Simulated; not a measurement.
Relaxed-ion elastic tensor of Ge (diamond, Fd-3m) in GPa (Voigt order), plane-wave PAW PBEsol; density 5.28 g/cm³, 22.85 Å³ per atom.

```
 114  43.8  43.8   0.0   0.0   0.0
43.8   114  43.8   0.0   0.0   0.0
43.8  43.8   114   0.0   0.0   0.0
 0.0   0.0   0.0  58.0   0.0   0.0
 0.0   0.0   0.0   0.0  58.0   0.0
 0.0   0.0   0.0   0.0   0.0  58.0
```

Task: Is the crystal mechanically stable?

Result: Yes: the smallest eigenvalue of C is 58.0 GPa.

Task: Work out the Voigt, Reuss and Hill averages.

Result: K_V = 67.2, K_R = 67.2, K_H = 67.2; G_V = 48.8, G_R = 46.0, G_H = 47.4 GPa.

Task: Give Young's modulus, Poisson's ratio, Pugh's ratio and the universal anisotropy index.

Result: E = 9KG/(3K + G) = 115 GPa; ν = 0.21; K/G = 1.42 (brittle by the Pugh limit of 1.75); A_U = 5G_V/G_R + K_V/K_R − 6 = 0.31.

Task: Estimate the sound speeds and the Debye temperature.

Result: v_l = √((K + 4G/3)/ρ) = 4970 m/s, v_t = √(G/ρ) = 3000 m/s, mean 3310 m/s; Θ = (h/k)(3n/4πV)^(1/3) v_m = 348 K.

Task: Give the Zener ratio and Young's modulus along [100], [110] and [111].

Result: A = 2C44/(C11 − C12) = 1.65; 1/E = S11 − 2(S11 − S12 − S44/2)Γ with Γ = 0, 1/4, 1/3 gives 89.8, 120, 135 GPa.

The cell was relaxed with PBEsol under the symmetry of its start; of distortions, only those at the zone centre were tested. The measured gap is 0.79 eV (static lattice; measured zero-point renormalisation of 52 meV added back; as given in Anna Miglio, Véronique Brousseau-Couture, Emile Godbout et al., npj Computational Materials (2020), arXiv:2011.12765), which this level misses. As this level gives no gap, shear constants depend on the k-mesh and smearing (Fermi–Dirac, 0.1 eV here).

Potentials: the earlier of the program's two PAW sets. The files were generated under PBE; for other functionals the program regenerates the frozen cores, and for LDA and PBEsol the local potential too.
